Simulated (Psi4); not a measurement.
# HCN (hydrogen cyanide): wB97X-V/cc-pVTZ

What is the vertical singlet–triplet gap of HCN (hydrogen cyanide) at wB97X-V/cc-pVTZ? 

The calculation is run with Psi4 1.11.

1 further run of the same task is left out (set aside as unsound or not needed). Runs told in other sessions of the task aren't counted.

**Measured values to compare with.**

NIST CCCBDB quotes, for the gas: dipole moment 2.98 D.

The runs below are set against these values where they give the same quantity.

## 1. The structure to begin with

HCN has 3 atoms, charge 0, and is taken as a singlet. SMILES: `C#N`. The coordinates come from a PBE0-D4/def2-TZVP relaxation.

Bond lengths: C1–N2 1.146 Å, C1–H3 1.069 Å. Angles: N2–C1–H3 180.0°.

## 2. The energy at wB97X-V/cc-pVTZ

File calc.dat:

```
memory 1600 MB

molecule {
  0 1
  C     -0.005600    -0.024400    -0.005600
  N      0.252000     1.061000     0.255200
  H     -0.246400    -1.036600    -0.249500
  units angstrom
  symmetry c1
  no_reorient
  no_com
}

set basis cc-pVTZ
set puream true
set e_convergence 1e-09
set d_convergence 1e-08
set scf_type pk
set dft_radial_points 99
set dft_spherical_points 590

energy_value = energy('wb97x-v')
print_variables()
```

Started as:

```console
psi4 -i calc.dat -o calc.out -n 1
```

calc.out:

```text
[...]
  Running in c1 symmetry.
[...]
  Nuclear repulsion =   24.044168574042335
[...]
  Multiplicity = 1
[...]
  Nalpha       = 7
  Nbeta        = 7
[...]
    Number of basis functions: 74
[...]
   @RKS iter   1:   -93.34411366013390   -7.31502e-01   6.07082e-03 ADIIS/DIIS
[...]
   @RKS iter   9:   -93.42601247908674   -1.15392e-11   5.78574e-09 DIIS
[...]
    Orbital Energies [Eh]
    ---------------------
    Doubly Occupied:
       1A    -14.434295     2A    -10.323556     3A     -1.056245
       4A     -0.726212     5A     -0.497920     6A     -0.474378
       7A     -0.474378
[...]
  @RKS Final Energy:   -93.42601247908674
   => Energetics <=
    Nuclear Repulsion Energy =             24.0441685740423345
    One-Electron Energy =                -173.0902278794334848
    Two-Electron Energy =                  64.3545512837285401
    DFT Exchange-Correlation Energy =      -8.7928943295881794
    Empirical Dispersion Energy =           0.0000000000000000
    VV10 Nonlocal Energy =                  0.0583898721640473
    Total Energy =                        -93.4260124790867366
[...]
 Multipole Moments:
 ------------------------------------------------------------------------------------
     Multipole            Electronic (a.u.)      Nuclear  (a.u.)        Total (a.u.)
 ------------------------------------------------------------------------------------
 L = 1.  Multiply by 2.5417464519 to convert [e a0] to [Debye]
 Dipole X            :         -3.0721557            2.8043536           -0.2678021
 Dipole Y            :        -12.9266721           11.7994499           -1.1272222
 Dipole Z            :         -3.1120066            2.8408253           -0.2711813
 Magnitude           :                                                    1.1899106
[...]
```

Wall time 18 s (1 thread of Intel Xeon Platinum 8488C (Sapphire Rapids), shared host); peak memory 0.67 GiB.

## 3. The triplet

File calc.inp:

```
memory 1600 MB

molecule molecule1 {
  0 3
  C     -0.005600    -0.024400    -0.005600
  N      0.252000     1.061000     0.255200
  H     -0.246400    -1.036600    -0.249500
  symmetry c1
}

set {
  basis                cc-pVTZ
  reference            uks
  puream               true
  e_convergence        1e-09
  d_convergence        1e-08
  scf_type             pk
  dft_radial_points    99
  dft_spherical_points 590
  maxiter              100
}

energy_value, wavefunction = energy('wb97x-v', return_wfn=True)
print_variables()
```

Started as:

```console
psi4 calc.inp calc.out -n 1
```

calc.out:

```text
[...]
  Running in c1 symmetry.
[...]
  Nuclear repulsion =   24.044168574042338
[...]
  Multiplicity = 3
[...]
  Nalpha       = 8
  Nbeta        = 6
[...]
    Number of basis functions: 74
[...]
   @UKS iter   1:   -93.07468461075672   -4.62073e-01   4.92684e-03 ADIIS/DIIS
[...]
   @UKS iter  14:   -93.13228868409081   -7.02016e-12   7.42947e-09 DIIS
[...]
   @S^2 Observed:                2.011008338E+00
[...]
    Orbital Energies [Eh]
    ---------------------
    Alpha Occupied:
       1A    -14.492050     2A    -10.323948     3A     -1.098159
       4A     -0.721750     5A     -0.628023     6A     -0.534911
       7A     -0.511497     8A     -0.197666
    Alpha Virtual:
       9A      0.086679    10A      0.144849    11A      0.207752
      12A      0.387548    13A      0.392353    14A      0.403316
      15A      0.505526    16A      0.556018    17A      0.587323
      18A      0.593494    19A      0.739712    20A      0.740566
      21A      0.791176    22A      0.799279    23A      0.879462
      24A      1.015211    25A      1.251102    26A      1.251713
[...]
  @UKS Final Energy:   -93.13228868409081
   => Energetics <=
    Nuclear Repulsion Energy =             24.0441685740423381
    One-Electron Energy =                -172.5501852519207659
    Two-Electron Energy =                  64.1112891563760456
    DFT Exchange-Correlation Energy =      -8.7958388904562277
    Empirical Dispersion Energy =           0.0000000000000000
    VV10 Nonlocal Energy =                  0.0582777278677966
    Total Energy =                        -93.1322886840908097
  UHF NO Occupations:
  HONO-2 :    6  A 1.9966311
  HONO-1 :    7  A 1.0000000
[...]
 Multipole Moments:
 ------------------------------------------------------------------------------------
     Multipole            Electronic (a.u.)      Nuclear  (a.u.)        Total (a.u.)
 ------------------------------------------------------------------------------------
 L = 1.  Multiply by 2.5417464519 to convert [e a0] to [Debye]
 Dipole X            :         -0.4215148            0.4862543            0.0647395
 Dipole Y            :          1.2536377           -1.4432382           -0.1896005
 Dipole Z            :          0.0000000            0.0000000            0.0000000
 Magnitude           :                                                    0.2003486
[...]
```

It took 28 s on 1 thread of Intel Xeon Platinum 8488C (Sapphire Rapids), shared host; peak memory 0.67 GiB.

## 4. What came out

At wB97X-V/cc-pVTZ:

```
                                        quantity         value
                           singlet: total energy  -93.42601 Eh
                          singlet: dipole moment        3.02 D
                            singlet: HOMO energy     -12.91 eV
                            singlet: LUMO energy       2.88 eV
                          singlet: HOMO–LUMO gap      15.79 eV
                           triplet: total energy  -93.13229 Eh
                          triplet: dipole moment        0.51 D
     triplet: HOMO energy (highest over α and β)      -5.38 eV
      triplet: LUMO energy (lowest over α and β)      -4.95 eV
                                   triplet: ⟨S²⟩         2.011
vertical energy of the triplet above the singlet      7.993 eV
```

What this shows: At this shape the triplet lies 7.99 eV (184 kcal/mol) above the singlet. At wB97X-V/cc-pVTZ: The measured dipole moment is 2.98 D (NIST CCCBDB); the computed value is 0.04 D (1.5 %) too high.
